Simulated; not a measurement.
Results of Hartree–Fock (PAW) for rock-salt TiN.

Numerical settings: plane-wave cutoff 460 eV, 12×12×12 k mesh, Fermi–Dirac smearing 0.05 eV, no spin polarisation, scalar-relativistic PAW data made under PBE.

Pressure at four volumes; x = ln(V/9.493 Å³). One pressure is withheld.

```tsv
V (Å³/atom)	x	P (GPa)
9.018	-0.0513	18.42
9.493	0.0000	-0.56
9.730	0.0247	-8.41
9.968	0.0488	?
```

**Question.** Pass a parabola P(x) through the three rows shown, estimate the bulk modulus and its pressure derivative near zero pressure, and predict the withheld pressure.

**Answer.** Slopes between the rows: (-0.56 − (18.42))/(0.0000 − (-0.0513)) = -369.98 and (-8.41 − (-0.56))/(0.0247 − (0.0000)) = -317.81 GPa. Their difference over the span 0.0760 is c = 52.17/0.0760 = 686.4 GPa, so P(x) = 18.42 + (-369.98)(x − (-0.0513)) + 686.4 (x − (-0.0513))(x − (0.0000)). At the middle row B = −dP/dx = −[-369.98 + 686.4 × 0.0513] = 334.8 GPa, and B′ = dB/dP = 2c/B = 4.1. At x = 0.0488 the parabola gives -15.26 GPa; the run gives -15.33 GPa. The Birch–Murnaghan fit to the energies at all volumes has B0 = 336 GPa and B′ = 4.0.

Measured, for comparison: bulk modulus 288 GPa (temperature not stated, no zero-point or thermal correction; as tabulated in Krasnenko and Brik (2013), arXiv:1306.3139). Computed (rounded) less measured: bulk modulus +17 %.

Note: the run has no spin polarisation, so it can have missed a magnetic state.
